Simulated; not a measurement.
**AlH₂F (singlet): PBE, r2SCAN, PBE0, B3LYP, wB97M-V, B2PLYP, RPA-PBE over vertical spin and charge gaps, cc-pVDZ**

How well do these functionals follow the top wave-function level for AlH₂F (singlet) over vertical spin and charge gaps?

The runs use an electronic-structure code, Gaussian basis; cc-pVDZ, all electrons in the functionals, frozen cores in the correlation of double hybrids and RPA.

To be run: PBE, r2SCAN, PBE0, B3LYP, wB97M-V, B2PLYP, RPA-PBE, at charge 0, singlet; charge 0, triplet; charge 1, doublet.

9 further runs of the same task are left out: 6 for a known fault of the program, 3 set aside as unsound or not needed.

### 1 What is computed

The geometry is a PBE0/def2-TZVP stationary point (not a proven minimum).

4 atoms, charge 0, spin multiplicity 1.

Atoms are counted from 1 here; the program's logs count them from 0.

Bond lengths: Al1–F2 1.650 Å, Al1–H3 1.576 Å, Al1–H4 1.576 Å. Angles: F2–Al1–H3 117.0°, F2–Al1–H4 117.0°, H3–Al1–H4 126.0°.

No dispersion term is added; wB97M-V holds VV10 nonlocal correlation. B3LYP takes the VWN-RPA correlation.

The geometry shown and the zero of energy belong to the point charge 0, singlet. The yardstick, RCCSDTQ, and other wave-function levels (R restricted, U unrestricted, valence and pair active spaces) come from earlier runs.

### 2 PBE, charge 0, singlet

Input file in.yaml:

```yaml
crystal:
  periodic: [false, false, false]
  atoms:
    - {symbol: Al, position_ang: [0.000000, 0.000000, 0.623040]}
    - {symbol: F, position_ang: [0.000000, 0.000000, -1.026821]}
    - {symbol: H, position_ang: [0.000000, 1.404203, 1.338066]}
    - {symbol: H, position_ang: [0.000000, -1.404203, 1.338066]}
basis:
  gaussian: {orbitals: cc-pVDZ}
hamiltonian: {xc: {name: PBE}}
output: {orbitals: {seedname: orbitals}}
```

Run with:

```
$ dft run in.yaml --threads 1 --pin off --events-out ev --progress --plain --max-ram 2816MiB --backend cpu
```

Output:

```text
Functional definition: PBE
  name "PBE"
  cite "Perdew, Burke & Ernzerhof, Phys. Rev. Lett. 77, 3865 (1996) doi:10.1103/PhysRevLett.77.3865"
  parent pbe
  parameter kappa = 0.804
  parameter beta = 0.06672455060314922
  exchange = pbe_x(kappa = kappa, mu = beta*pi^2/3)
  correlation = pbe_c(beta = beta)
505 factors; their error is unknown
mean field evaluation 1: about -9338.5383 eV, gradient 3.7e1 eV
mean field evaluation 2: about -9324.7467 eV, gradient 1.0e2 eV
mean field evaluation 4: about -9341.0316 eV, gradient 2.0e0 eV
mean field evaluation 8: about -9341.0127 eV, gradient 1.3e-2 eV
mean field -9341.01268878 eV, -343.2758847467 hartree, gradient 1.5e-5 eV, S^2 0.000000; 0 other end points of the search recorded, 0 dependent functions left out
reference -9341.01272752 eV, -343.2758861706 hartree; 12, 12 occupied and 30, 30 virtual orbitals, 505 factors
Total energy: -9341.01272752 eV, -343.2758861706 hartree
```

Wall time 0.74 s (1 thread of AMD EPYC 7R13, shared host).

### 3 PBE, charge 0, triplet

in.yaml, as its differences from that of step 2:

```diff
@@ -9,2 +9,3 @@
   gaussian: {orbitals: cc-pVDZ}
+magnetization: {spin_polarized: true, initial_magnetization: 2}
 hamiltonian: {xc: {name: PBE}}
```

Launched as before.

Output:

```text
Functional definition: PBE
  name "PBE"
  cite "Perdew, Burke & Ernzerhof, Phys. Rev. Lett. 77, 3865 (1996) doi:10.1103/PhysRevLett.77.3865"
  parent pbe
  parameter kappa = 0.804
  parameter beta = 0.06672455060314922
  exchange = pbe_x(kappa = kappa, mu = beta*pi^2/3)
  correlation = pbe_c(beta = beta)
505 factors; their error is unknown
mean field evaluation 1: about -9334.0794 eV, gradient 2.4e1 eV
mean field evaluation 2: about -9304.4165 eV, gradient 8.7e1 eV
mean field evaluation 4: about -9335.3810 eV, gradient 1.0e1 eV
mean field evaluation 8: about -9336.0019 eV, gradient 2.9e-1 eV
mean field evaluation 16: about -9335.9755 eV, gradient 3.7e-5 eV
mean field evaluation 32: about -9331.9288 eV, gradient 1.4e-1 eV
mean field evaluation 64: about -9331.3765 eV, gradient 4.1e0 eV
mean field evaluation 96: about -9335.2885 eV, gradient 5.0e0 eV
mean field -9335.97552242 eV, -343.0907722976 hartree, gradient 3.7e-5 eV, S^2 2.002768; 10 other end points of the search recorded, 0 dependent functions left out
reference -9335.97556640 eV, -343.0907739137 hartree; 13, 11 occupied and 29, 31 virtual orbitals, 505 factors
Total energy: -9335.97556640 eV, -343.0907739137 hartree
```

It took 4.8 s on 1 thread of AMD EPYC 7R13, shared host.

From the report: ⟨S²⟩ of the determinant 2.003 (pure triplet: 2.00).

From charge 0, singlet: +116.2 kcal/mol.

### 4 PBE, charge 1, doublet

in.yaml, as its differences from that of step 3:

```diff
@@ -9,3 +9,4 @@
   gaussian: {orbitals: cc-pVDZ}
-magnetization: {spin_polarized: true, initial_magnetization: 2}
+total_charge: 1
+magnetization: {spin_polarized: true, initial_magnetization: 1}
 hamiltonian: {xc: {name: PBE}}
```

Launched as before.

Output:

```text
Functional definition: PBE
  name "PBE"
  cite "Perdew, Burke & Ernzerhof, Phys. Rev. Lett. 77, 3865 (1996) doi:10.1103/PhysRevLett.77.3865"
  parent pbe
  parameter kappa = 0.804
  parameter beta = 0.06672455060314922
  exchange = pbe_x(kappa = kappa, mu = beta*pi^2/3)
  correlation = pbe_c(beta = beta)
505 factors; their error is unknown
mean field evaluation 1: about -9314.7089 eV, gradient 6.7e1 eV
mean field evaluation 2: about -9031.1951 eV, gradient 1.7e2 eV
mean field evaluation 4: about -9322.4781 eV, gradient 3.3e1 eV
mean field evaluation 8: about -9329.9904 eV, gradient 1.2e-1 eV
mean field evaluation 16: about -9329.9604 eV, gradient 1.6e-4 eV
mean field evaluation 32: about -9325.9276 eV, gradient 6.1e-4 eV
mean field evaluation 64: about -9329.7764 eV, gradient 5.1e0 eV
mean field -9329.96039441 eV, -342.8697204202 hartree, gradient 3.1e-5 eV, S^2 0.758683; 7 other end points of the search recorded, 0 dependent functions left out
reference -9329.96043284 eV, -342.8697218326 hartree; 12, 11 occupied and 30, 31 virtual orbitals, 505 factors
Total energy: -9329.96043284 eV, -342.8697218326 hartree
```

It took 3.2 s on 1 thread of AMD EPYC 7R13, shared host.

From the report: ⟨S²⟩ of the determinant 0.759 (pure doublet: 0.75).

From charge 0, singlet: +254.9 kcal/mol.

### 5 r2SCAN, charge 0, singlet

in.yaml, as its differences from that of step 4:

```diff
@@ -9,5 +9,2 @@
   gaussian: {orbitals: cc-pVDZ}
-total_charge: 1
-magnetization: {spin_polarized: true, initial_magnetization: 1}
-hamiltonian: {xc: {name: PBE}}
-output: {orbitals: {seedname: orbitals}}
+hamiltonian: {xc: {name: r2SCAN}}
```

The command is unchanged.

Output:

```text
Functional definition: r2SCAN
  name "r2SCAN"
  cite "Furness, Kaplan, Ning, Perdew & Sun, J. Phys. Chem. Lett. 11, 8208 (2020) doi:10.1021/acs.jpclett.0c02405"
  cite "Furness, Kaplan, Ning, Perdew & Sun, J. Phys. Chem. Lett. 11, 9248 (2020) doi:10.1021/acs.jpclett.0c03077"
  parent r2scan
  parameter k0 = 0.174
  parameter k1 = 0.065
  parameter a1 = 4.9479
  exchange = r2scan_x(k0 = k0, k1 = k1, a1 = a1)
  correlation = r2scan_c
505 factors; their error is unknown
mean field evaluation 1: about -9343.6076 eV, gradient 3.5e1 eV
mean field evaluation 2: about -9336.2070 eV, gradient 7.7e1 eV
mean field evaluation 4: about -9345.7239 eV, gradient 9.5e-1 eV
mean field evaluation 8: about -9345.6979 eV, gradient 4.8e-2 eV
mean field -9345.69792294 eV, -343.4480639266 hartree, gradient 1.5e-5 eV, S^2 0.000000; 0 other end points of the search recorded, 0 dependent functions left out
reference -9345.69793495 eV, -343.4480643677 hartree; 12, 12 occupied and 30, 30 virtual orbitals, 505 factors
Total energy: -9345.69793495 eV, -343.4480643677 hartree
```

Run time: 1.6 s. Hardware: 1 thread of AMD EPYC 7R13, shared host.

### 6 r2SCAN, charge 0, triplet

in.yaml, as its differences from that of step 5:

```diff
@@ -9,2 +9,3 @@
   gaussian: {orbitals: cc-pVDZ}
+magnetization: {spin_polarized: true, initial_magnetization: 2}
 hamiltonian: {xc: {name: r2SCAN}}
```

Launched as before.

Output:

```text
Functional definition: r2SCAN
  name "r2SCAN"
  cite "Furness, Kaplan, Ning, Perdew & Sun, J. Phys. Chem. Lett. 11, 8208 (2020) doi:10.1021/acs.jpclett.0c02405"
  cite "Furness, Kaplan, Ning, Perdew & Sun, J. Phys. Chem. Lett. 11, 9248 (2020) doi:10.1021/acs.jpclett.0c03077"
  parent r2scan
  parameter k0 = 0.174
  parameter k1 = 0.065
  parameter a1 = 4.9479
  exchange = r2scan_x(k0 = k0, k1 = k1, a1 = a1)
  correlation = r2scan_c
505 factors; their error is unknown
mean field evaluation 1: about -9338.6992 eV, gradient 2.4e1 eV
mean field evaluation 2: about -9316.3021 eV, gradient 7.5e1 eV
mean field evaluation 4: about -9340.4198 eV, gradient 4.2e0 eV
mean field evaluation 8: about -9340.5062 eV, gradient 3.8e-2 eV
mean field evaluation 16: about -9338.9091 eV, gradient 2.3e0 eV
mean field evaluation 32: about -9338.9894 eV, gradient 6.0e-1 eV
mean field -9340.50624912 eV, -343.2572734325 hartree, gradient 6.6e-5 eV, S^2 2.007141; 6 other end points of the search recorded, 0 dependent functions left out
reference -9340.50626607 eV, -343.2572740555 hartree; 13, 11 occupied and 29, 31 virtual orbitals, 505 factors
Total energy: -9340.50626607 eV, -343.2572740555 hartree
```

Wall time 7.5 s (1 thread of AMD EPYC 7R13, shared host).

From the report: ⟨S²⟩ of the determinant 2.007 (pure triplet: 2.00).

From charge 0, singlet: +119.7 kcal/mol.

### 7 r2SCAN, charge 1, doublet

in.yaml, as its differences from that of step 6:

```diff
@@ -9,3 +9,4 @@
   gaussian: {orbitals: cc-pVDZ}
-magnetization: {spin_polarized: true, initial_magnetization: 2}
+total_charge: 1
+magnetization: {spin_polarized: true, initial_magnetization: 1}
 hamiltonian: {xc: {name: r2SCAN}}
```

Same command.

Output:

```text
Functional definition: r2SCAN
  name "r2SCAN"
  cite "Furness, Kaplan, Ning, Perdew & Sun, J. Phys. Chem. Lett. 11, 8208 (2020) doi:10.1021/acs.jpclett.0c02405"
  cite "Furness, Kaplan, Ning, Perdew & Sun, J. Phys. Chem. Lett. 11, 9248 (2020) doi:10.1021/acs.jpclett.0c03077"
  parent r2scan
  parameter k0 = 0.174
  parameter k1 = 0.065
  parameter a1 = 4.9479
  exchange = r2scan_x(k0 = k0, k1 = k1, a1 = a1)
  correlation = r2scan_c
505 factors; their error is unknown
mean field evaluation 1: about -9320.8597 eV, gradient 6.3e1 eV
mean field evaluation 2: about -9072.7293 eV, gradient 1.7e2 eV
mean field evaluation 4: about -9331.5908 eV, gradient 2.3e1 eV
mean field evaluation 8: about -9334.5049 eV, gradient 4.4e-2 eV
mean field evaluation 16: about -9334.4763 eV, gradient 1.0e-4 eV
mean field -9334.47634188 eV, -343.0356784286 hartree, gradient 7.2e-6 eV, S^2 0.771263; 0 other end points of the search recorded, 0 dependent functions left out
reference -9334.47635666 eV, -343.0356789721 hartree; 12, 11 occupied and 30, 31 virtual orbitals, 505 factors
Total energy: -9334.47635666 eV, -343.0356789721 hartree
```

Run time: 2.3 s. Hardware: 1 thread of AMD EPYC 7R13, shared host.

From the report: ⟨S²⟩ of the determinant 0.771 (pure doublet: 0.75).

From charge 0, singlet: +258.8 kcal/mol.

### 8 PBE0, charge 0, singlet

in.yaml, as its differences from that of step 7:

```diff
@@ -9,4 +9,3 @@
   gaussian: {orbitals: cc-pVDZ}
-total_charge: 1
-magnetization: {spin_polarized: true, initial_magnetization: 1}
-hamiltonian: {xc: {name: r2SCAN}}
+hamiltonian: {xc: {name: PBE0}}
+output: {orbitals: {seedname: orbitals}}
```

Launched as before.

Output:

```text
Functional definition: PBE0
  name "PBE0"
  cite "Adamo & Barone, J. Chem. Phys. 110, 6158 (1999) doi:10.1063/1.478522"
  cite "Perdew, Burke & Ernzerhof, Phys. Rev. Lett. 77, 3865 (1996) doi:10.1103/PhysRevLett.77.3865"
  parent pbe
  parameter a = 0.25
  parameter kappa = 0.804
  parameter beta = 0.06672455060314922
  exchange = (1 - a)*pbe_x(kappa = kappa, mu = beta*pi^2/3) + a*exact_x
  correlation = pbe_c(beta = beta)
394 factors; integrals over basis functions are off by at most 9.3e-4 eV
mean field evaluation 1: about -9339.9293 eV, gradient 3.4e1 eV
mean field evaluation 2: about -9336.4424 eV, gradient 5.9e1 eV
mean field evaluation 4: about -9341.7978 eV, gradient 3.5e-1 eV
mean field evaluation 8: about -9341.7955 eV, gradient 4.9e-3 eV
mean field -9341.79550046 eV, -343.3046525454 hartree, gradient 5.1e-6 eV, S^2 0.000000; 0 other end points of the search recorded, 0 dependent functions left out
reference -9341.79552929 eV, -343.3046536051 hartree; 12, 12 occupied and 30, 30 virtual orbitals, 394 factors
Total energy: -9341.79552929 eV, -343.3046536051 hartree
```

Wall time 0.49 s (1 thread of AMD EPYC 7R13, shared host).

### 9 PBE0, charge 0, triplet

in.yaml, as its differences from that of step 8:

```diff
@@ -9,2 +9,3 @@
   gaussian: {orbitals: cc-pVDZ}
+magnetization: {spin_polarized: true, initial_magnetization: 2}
 hamiltonian: {xc: {name: PBE0}}
```

The command is unchanged.

Output:

```text
Functional definition: PBE0
  name "PBE0"
  cite "Adamo & Barone, J. Chem. Phys. 110, 6158 (1999) doi:10.1063/1.478522"
  cite "Perdew, Burke & Ernzerhof, Phys. Rev. Lett. 77, 3865 (1996) doi:10.1103/PhysRevLett.77.3865"
  parent pbe
  parameter a = 0.25
  parameter kappa = 0.804
  parameter beta = 0.06672455060314922
  exchange = (1 - a)*pbe_x(kappa = kappa, mu = beta*pi^2/3) + a*exact_x
  correlation = pbe_c(beta = beta)
394 factors; integrals over basis functions are off by at most 9.3e-4 eV
mean field evaluation 1: about -9334.5292 eV, gradient 2.3e1 eV
mean field evaluation 2: about -9320.0225 eV, gradient 6.3e1 eV
mean field evaluation 4: about -9336.3374 eV, gradient 4.1e-1 eV
mean field evaluation 8: about -9336.3945 eV, gradient 1.9e-1 eV
mean field evaluation 16: about -9336.3947 eV, gradient 8.5e-5 eV
mean field -9336.39472082 eV, -343.1061775546 hartree, gradient 5.9e-5 eV, S^2 2.008001; 0 other end points of the search recorded, 0 dependent functions left out
reference -9336.39475395 eV, -343.1061787719 hartree; 13, 11 occupied and 29, 31 virtual orbitals, 394 factors
Total energy: -9336.39475395 eV, -343.1061787719 hartree
```

Wall time 1.1 s (1 thread of AMD EPYC 7R13, shared host).

From the report: ⟨S²⟩ of the determinant 2.008 (pure triplet: 2.00).

From charge 0, singlet: +124.5 kcal/mol.

### 10 PBE0, charge 1, doublet

in.yaml, as its differences from that of step 9:

```diff
@@ -9,3 +9,4 @@
   gaussian: {orbitals: cc-pVDZ}
-magnetization: {spin_polarized: true, initial_magnetization: 2}
+total_charge: 1
+magnetization: {spin_polarized: true, initial_magnetization: 1}
 hamiltonian: {xc: {name: PBE0}}
```

The command is unchanged.

Output:

```text
Functional definition: PBE0
  name "PBE0"
  cite "Adamo & Barone, J. Chem. Phys. 110, 6158 (1999) doi:10.1063/1.478522"
  cite "Perdew, Burke & Ernzerhof, Phys. Rev. Lett. 77, 3865 (1996) doi:10.1103/PhysRevLett.77.3865"
  parent pbe
  parameter a = 0.25
  parameter kappa = 0.804
  parameter beta = 0.06672455060314922
  exchange = (1 - a)*pbe_x(kappa = kappa, mu = beta*pi^2/3) + a*exact_x
  correlation = pbe_c(beta = beta)
393 factors; integrals over basis functions are off by at most 9.5e-4 eV
mean field evaluation 1: about -9317.7517 eV, gradient 6.1e1 eV
mean field evaluation 2: about -9123.2158 eV, gradient 1.7e2 eV
mean field evaluation 4: about -9330.3100 eV, gradient 2.9e0 eV
mean field evaluation 8: about -9330.3909 eV, gradient 1.0e-1 eV
mean field evaluation 16: about -9330.3909 eV, gradient 5.0e-5 eV
mean field -9330.39093071 eV, -342.8855423373 hartree, gradient 5.0e-5 eV, S^2 0.770296; 0 other end points of the search recorded, 0 dependent functions left out
reference -9330.39095931 eV, -342.8855433886 hartree; 12, 11 occupied and 30, 31 virtual orbitals, 393 factors
Total energy: -9330.39095931 eV, -342.8855433886 hartree
```

It took 1.3 s on 1 thread of AMD EPYC 7R13, shared host.

From the report: ⟨S²⟩ of the determinant 0.770 (pure doublet: 0.75).

From charge 0, singlet: +263.0 kcal/mol.

### 11 B3LYP, charge 0, singlet

in.yaml, as its differences from that of step 10:

```diff
@@ -9,5 +9,2 @@
   gaussian: {orbitals: cc-pVDZ}
-total_charge: 1
-magnetization: {spin_polarized: true, initial_magnetization: 1}
-hamiltonian: {xc: {name: PBE0}}
-output: {orbitals: {seedname: orbitals}}
+hamiltonian: {xc: {name: B3LYP}}
```

Launched as before.

Output (excerpt; [...] marks lines left out):

```text
Functional definition: B3LYP
  name "B3LYP"
  cite "Stephens, Devlin, Chabalowski & Frisch, J. Phys. Chem. 98, 11623 (1994) doi:10.1021/j100096a001"
  cite "Becke, Phys. Rev. A 38, 3098 (1988) doi:10.1103/PhysRevA.38.3098"
  cite "Lee, Yang & Parr, Phys. Rev. B 37, 785 (1988) doi:10.1103/PhysRevB.37.785"
  cite "Vosko, Wilk & Nusair, Can. J. Phys. 58, 1200 (1980) doi:10.1139/p80-159"
[...]
394 factors; integrals over basis functions are off by at most 9.3e-4 eV
[...]
mean field -9348.32444951 eV, -343.5445869977 hartree, gradient 1.6e-5 eV, S^2 0.000000; 0 other end points of the search recorded, 0 dependent functions left out
reference -9348.32466448 eV, -343.5445948977 hartree; 12, 12 occupied and 30, 30 virtual orbitals, 394 factors
Total energy: -9348.32466448 eV, -343.5445948977 hartree
```

Wall time 0.66 s (1 thread of AMD EPYC 7R13, shared host).

### 12 B3LYP, charge 0, triplet

in.yaml, as its differences from that of step 11:

```diff
@@ -9,2 +9,3 @@
   gaussian: {orbitals: cc-pVDZ}
+magnetization: {spin_polarized: true, initial_magnetization: 2}
 hamiltonian: {xc: {name: B3LYP}}
```

Same command.

Output (excerpt; [...] marks lines left out):

```text
Functional definition: B3LYP
  name "B3LYP"
  cite "Stephens, Devlin, Chabalowski & Frisch, J. Phys. Chem. 98, 11623 (1994) doi:10.1021/j100096a001"
  cite "Becke, Phys. Rev. A 38, 3098 (1988) doi:10.1103/PhysRevA.38.3098"
  cite "Lee, Yang & Parr, Phys. Rev. B 37, 785 (1988) doi:10.1103/PhysRevB.37.785"
  cite "Vosko, Wilk & Nusair, Can. J. Phys. 58, 1200 (1980) doi:10.1139/p80-159"
[...]
394 factors; integrals over basis functions are off by at most 9.3e-4 eV
[...]
mean field -9342.84874384 eV, -343.3433585259 hartree, gradient 1.8e-5 eV, S^2 2.008035; 0 other end points of the search recorded, 0 dependent functions left out
reference -9342.84897678 eV, -343.3433670863 hartree; 13, 11 occupied and 29, 31 virtual orbitals, 394 factors
Total energy: -9342.84897678 eV, -343.3433670863 hartree
```

It took 1.7 s on 1 thread of AMD EPYC 7R13, shared host.

From the report: ⟨S²⟩ of the determinant 2.008 (pure triplet: 2.00).

From charge 0, singlet: +126.3 kcal/mol.

### 13 B3LYP, charge 1, doublet

in.yaml, as its differences from that of step 12:

```diff
@@ -9,3 +9,4 @@
   gaussian: {orbitals: cc-pVDZ}
-magnetization: {spin_polarized: true, initial_magnetization: 2}
+total_charge: 1
+magnetization: {spin_polarized: true, initial_magnetization: 1}
 hamiltonian: {xc: {name: B3LYP}}
```

The command is unchanged.

Output (excerpt; [...] marks lines left out):

```text
Functional definition: B3LYP
  name "B3LYP"
  cite "Stephens, Devlin, Chabalowski & Frisch, J. Phys. Chem. 98, 11623 (1994) doi:10.1021/j100096a001"
  cite "Becke, Phys. Rev. A 38, 3098 (1988) doi:10.1103/PhysRevA.38.3098"
  cite "Lee, Yang & Parr, Phys. Rev. B 37, 785 (1988) doi:10.1103/PhysRevB.37.785"
  cite "Vosko, Wilk & Nusair, Can. J. Phys. 58, 1200 (1980) doi:10.1139/p80-159"
[...]
393 factors; integrals over basis functions are off by at most 9.5e-4 eV
[...]
mean field -9336.91203171 eV, -343.1251883789 hartree, gradient 7.4e-5 eV, S^2 0.767235; 0 other end points of the search recorded, 0 dependent functions left out
reference -9336.91223815 eV, -343.1251959658 hartree; 12, 11 occupied and 30, 31 virtual orbitals, 393 factors
Total energy: -9336.91223815 eV, -343.1251959658 hartree
```

It took 1.1 s on 1 thread of AMD EPYC 7R13, shared host.

From the report: ⟨S²⟩ of the determinant 0.767 (pure doublet: 0.75).

From charge 0, singlet: +263.2 kcal/mol.

### 14 wB97M-V, charge 0, singlet

in.yaml, as its differences from that of step 13:

```diff
@@ -9,4 +9,3 @@
   gaussian: {orbitals: cc-pVDZ}
-total_charge: 1
-magnetization: {spin_polarized: true, initial_magnetization: 1}
-hamiltonian: {xc: {name: B3LYP}}
+hamiltonian: {xc: {name: wB97M-V}}
+output: {orbitals: {seedname: orbitals}}
```

The command is unchanged.

Output (excerpt; [...] marks lines left out):

```text
Functional definition: wB97M-V
  name "wB97M-V"
  cite "Mardirossian & Head-Gordon, J. Chem. Phys. 144, 214110 (2016) doi:10.1063/1.4952647"
  cite "Becke, J. Chem. Phys. 107, 8554 (1997) doi:10.1063/1.475007"
  cite "Vydrov & Van Voorhis, J. Chem. Phys. 133, 244103 (2010) doi:10.1063/1.3521275"
  # Of w^i u^j: cxij and so on, Table III.
[...]
  gx(w, u) = 1 - cx + cx01*u + cx10*w
  gss(w, u) = css00 + css04*u^4 + css10*w + css20*w^2 + css43*w^4*u^3
  gos(w, u) = cos00 + cos10*w + (cos20 + cos21*u)*w^2 + (cos60 + cos61*u)*w^6
[...]
      + integral(e_c_pw_mod_opposite_spin*gos(b97_w_opposite, b97_u_opposite)) + vv10(b, c)
394 factors; integrals over basis functions are off by at most 9.3e-4 eV
128 factors; integrals over basis functions are off by at most 9.8e-6 eV
[...]
mean field -9346.35954918 eV, -343.4723782424 hartree, gradient 7.6e-6 eV, S^2 0.000000; 0 other end points of the search recorded, 0 dependent functions left out
reference -9346.35959526 eV, -343.4723799357 hartree; 12, 12 occupied and 30, 30 virtual orbitals, 394 factors
Total energy: -9346.35959526 eV, -343.4723799357 hartree
```

It took 2 s on 1 thread of AMD EPYC 7R13, shared host.

### 15 wB97M-V, charge 0, triplet

in.yaml, as its differences from that of step 14:

```diff
@@ -9,2 +9,3 @@
   gaussian: {orbitals: cc-pVDZ}
+magnetization: {spin_polarized: true, initial_magnetization: 2}
 hamiltonian: {xc: {name: wB97M-V}}
```

Same command.

Output (excerpt; [...] marks lines left out):

```text
Functional definition: wB97M-V
  name "wB97M-V"
  cite "Mardirossian & Head-Gordon, J. Chem. Phys. 144, 214110 (2016) doi:10.1063/1.4952647"
  cite "Becke, J. Chem. Phys. 107, 8554 (1997) doi:10.1063/1.475007"
  cite "Vydrov & Van Voorhis, J. Chem. Phys. 133, 244103 (2010) doi:10.1063/1.3521275"
  # Of w^i u^j: cxij and so on, Table III.
[...]
  gx(w, u) = 1 - cx + cx01*u + cx10*w
  gss(w, u) = css00 + css04*u^4 + css10*w + css20*w^2 + css43*w^4*u^3
  gos(w, u) = cos00 + cos10*w + (cos20 + cos21*u)*w^2 + (cos60 + cos61*u)*w^6
[...]
      + integral(e_c_pw_mod_opposite_spin*gos(b97_w_opposite, b97_u_opposite)) + vv10(b, c)
394 factors; integrals over basis functions are off by at most 9.3e-4 eV
128 factors; integrals over basis functions are off by at most 9.8e-6 eV
[...]
mean field -9340.50431782 eV, -343.2572024585 hartree, gradient 6.4e-5 eV, S^2 2.011447; 0 other end points of the search recorded, 0 dependent functions left out
reference -9340.50435905 eV, -343.2572039737 hartree; 13, 11 occupied and 29, 31 virtual orbitals, 394 factors
Total energy: -9340.50435905 eV, -343.2572039737 hartree
```

Run time: 3.8 s. Hardware: 1 thread of AMD EPYC 7R13, shared host.

From the report: ⟨S²⟩ of the determinant 2.011 (pure triplet: 2.00).

From charge 0, singlet: +135.0 kcal/mol.

(Continued in part 2 of 2.)
